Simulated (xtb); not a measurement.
xtb input (GFN2-xTB):

```bash
xtb mol.xyz --gfn 2 --ohess tight --chrg 1 --uhf 0
```
mol.xyz:
```
10

C      0.05779984     1.13819927    -0.12443397
O      0.05405368    -0.03186977     0.67500355
C      0.06853032    -1.17497506    -0.14029400
H      0.06123750     2.00961017     0.54964773
H      0.96664137     1.22286010    -0.72010671
H     -0.84928489     1.22249928    -0.77226727
H      0.03132126    -1.98443489     0.57460889
H     -0.85310120    -1.23871477    -0.75523959
H      0.92181122    -1.21781972    -0.72177015
H     -0.53709462     0.01278262     1.47757769
```

Output:

```
           -------------------------------------------------
          |                Calculation Setup                |
           -------------------------------------------------

           -------------------------------------------------
          |                 G F N 2 - x T B                 |
           -------------------------------------------------

        Reference                      10.1021/acs.jctc.8b01176
      * Hamiltonian:
        H0-scaling (s, p, d)           1.850000    2.230000    2.230000
        zeta-weighting                 0.500000
      * Dispersion:
        s8                             2.700000
        a1                             0.520000
        a2                             5.000000
        s9                             5.000000
      * Repulsion:
        kExp                           1.500000    1.000000
        rExp                           1.000000
      * Coulomb:
        alpha                          2.000000
        third order                    shell-resolved
        anisotropic                    true
        a3                             3.000000
        a5                             4.000000
        cn-shift                       1.200000
        cn-exp                         4.000000
        max-rad                        5.000000

          ...................................................
          :                      SETUP                      :
          :.................................................:
          :  # basis functions                  19          :
          :  # atomic orbitals                  19          :
          :  # shells                           13          :
          :  # electrons                        20          :
          :  max. iterations                   250          :
          :  Hamiltonian                  GFN2-xTB          :
          :  restarted?                      false          :
          :  GBSA solvation                  false          :
          :  PC potential                    false          :
          :  electronic temp.          300.0000000     K    :
          :  accuracy                    1.0000000          :
          :  -> integral cutoff          0.2500000E+02      :
          :  -> integral neglect         0.1000000E-07      :
          :  -> SCF convergence          0.1000000E-05 Eh   :
          :  -> wf. convergence          0.1000000E-03 e    :
          :  Broyden damping             0.4000000          :
          :  net charge                          1          :
          :  unpaired electrons                  0          :
          ...................................................

 iter      E             dE          RMSdq      gap      omega  full diag
   1    -11.5368144 -0.115368E+02  0.417E+00   10.39       0.0  T
   2    -11.5473048 -0.104905E-01  0.277E+00   10.20       1.0  T
   3    -11.5484757 -0.117086E-02  0.355E-01    9.84       1.0  T
   4    -11.5487813 -0.305639E-03  0.120E-01    9.93       1.0  T
   5    -11.5487874 -0.605814E-05  0.228E-02    9.97       1.4  T
   6    -11.5487884 -0.103102E-05  0.902E-03    9.97       3.5  T
[...]
     2   8 O        3   6 C                                       1.4502849 (max)
     1   6 C        4   1 H                                       1.0890822
     1   6 C        5   1 H                                       1.0895360
Molecule has the following symmetry elements: (sigma)
It seems to be the Cs point group
     1   6 C        6   1 H                                       1.0906221
     3   6 C        7   1 H                                       1.0890633
     3   6 C        8   1 H                                       1.0906374
     3   6 C        9   1 H                                       1.0895719
     2   8 O       10   1 H                                       0.9800952 (min)

 * 3 distinct bonds (by element types)

   Z      Z             #   av. dist./Å        max./Å        min./Å
   1 H    6 C           6     1.0897521     1.0906374     1.0890633
   1 H    8 O           1     0.9800952     0.9800952     0.9800952
   6 C    8 O           2     1.4502063     1.4502849     1.4501278

           -------------------------------------------------
          |               Frequency Printout                |
           -------------------------------------------------
 projected vibrational frequencies (cm⁻¹)
eigval :       -0.00    -0.00    -0.00    -0.00     0.00     0.00
eigval :      179.14   241.70   369.68   822.76   873.43   986.71
eigval :     1034.75  1067.66  1154.12  1169.57  1246.37  1390.06
eigval :     1397.76  1414.50  1423.03  1424.15  1437.09  3028.21
eigval :     3029.28  3053.24  3053.72  3055.39  3057.08  3249.85
 reduced masses (amu)
   1:  7.32   2: 10.24   3: 10.63   4: 11.51   5:  9.97   6:  9.18   7:  1.27   8:  3.76
   9:  8.83  10:  3.26  11:  9.77  12:  9.90  13:  3.84  14:  4.17  15:  5.31  16:  5.49
  17:  3.62  18:  2.25  19:  2.34  20:  1.55  21:  1.57  22:  1.57  23:  1.52  24:  1.63
  25:  1.68  26:  1.77  27:  1.62  28:  1.79  29:  1.98  30:  1.88
 IR intensities (km·mol⁻¹)
   1: 20.82   2:  8.68   3: 11.45   4: 19.55   5:  6.30   6:  6.12   7:  0.04   8:  1.79
   9:  1.33  10:179.02  11:  6.28  12: 61.80  13:  8.43  14:  0.40  15: 15.20  16:  2.87
  17: 77.89  18: 24.39  19:  2.73  20:  2.69  21: 53.67  22: 11.40  23: 59.26  24:  0.59
  25:  1.15  26:  0.44  27:  4.29  28:  5.23  29:  8.15  30:112.47
 Raman intensities (Ä⁴*amu⁻¹)
   1:  0.00   2:  0.00   3:  0.00   4:  0.00   5:  0.00   6:  0.00   7:  0.00   8:  0.00
   9:  0.00  10:  0.00  11:  0.00  12:  0.00  13:  0.00  14:  0.00  15:  0.00  16:  0.00
  17:  0.00  18:  0.00  19:  0.00  20:  0.00  21:  0.00  22:  0.00  23:  0.00  24:  0.00
  25:  0.00  26:  0.00  27:  0.00  28:  0.00  29:  0.00  30:  0.00
 output can be read by thermo (or use thermo option).
 writing <g98.out> molden fake output.
 recommended (thermochemical) frequency scaling factor: 1.0
           -------------------------------------------------
          |             Thermodynamic Functions             |
           -------------------------------------------------

cs  symmetry found (for desy threshold:  0.10E+00) used in thermo

          ...................................................
          :                      SETUP                      :
          :.................................................:
          :  # frequencies                          24      :
          :  # imaginary freq.                       0      :
          :  linear?                             false      :
          :  only rotor calc.                    false      :
          :  symmetry                               cs      :
          :  rotational number                       1      :
          :  scaling factor                  1.0000000      :
          :  rotor cutoff                   50.0000000 cm⁻¹ :
          :  imag. cutoff                  -20.0000000 cm⁻¹ :
          :.................................................:

    mode    ω/cm⁻¹     T·S(HO)/kcal·mol⁻¹    T·S(FR)/kcal·mol⁻¹   T·S(vib)
   ------------------------------------------------------------------------
       1    179.14    -0.69689 ( 99.40%)    -0.67787 (  0.60%)    -0.69678
       2    241.70    -0.53378 ( 99.82%)    -0.58929 (  0.18%)    -0.53388
   ------------------------------------------------------------------------

   temp. (K)  partition function   enthalpy   heat capacity  entropy
                                   cal/mol     cal/K/mol   cal/K/mol   J/K/mol
Note: The following floating-point exceptions are signalling: IEEE_UNDERFLOW_FLAG IEEE_DENORMAL
normal termination of xtb
 298.15  VIB   3.24                 1103.570      8.610      6.038
         ROT  0.169E+05              888.752      2.981     22.325
         INT  0.547E+05             1992.323     11.591     28.363
         TR   0.313E+27             1481.254      4.968     37.455
         TOT                        3473.5765    16.5593    65.8183   275.3839

       T/K    H(0)-H(T)+PV         H(T)/Eh          T*S/Eh         G(T)/Eh
   ------------------------------------------------------------------------
    298.15    0.553550E-02    0.947468E-01    0.312724E-01    0.634744E-01
   ------------------------------------------------------------------------

         :::::::::::::::::::::::::::::::::::::::::::::::::::::
         ::                  THERMODYNAMIC                  ::
         :::::::::::::::::::::::::::::::::::::::::::::::::::::
         :: total free energy         -11.365645370872 Eh   ::
         ::.................................................::
         :: total energy              -11.429119794028 Eh   ::
         :: zero point energy           0.089211335610 Eh   ::
         :: G(RRHO) w/o ZPVE           -0.025736912454 Eh   ::
         :: G(RRHO) contrib.            0.063474423156 Eh   ::
         :::::::::::::::::::::::::::::::::::::::::::::::::::::

optimized geometry written to: xtbopt.xyz

           -------------------------------------------------
          | TOTAL ENERGY              -11.429119794028 Eh   |
          | TOTAL ENTHALPY            -11.334372961946 Eh   |
          | TOTAL FREE ENERGY         -11.365645370872 Eh   |
          | GRADIENT NORM               0.000113495335 Eh/α |
          | HOMO-LUMO GAP              10.255663141930 eV   |
           -------------------------------------------------

------------------------------------------------------------------------
------------------------------------------------------------------------
 total:
 SCF:
 ANC optimizer:
 analytical hessian:
```

It need not be the lowest isomer of its formula.
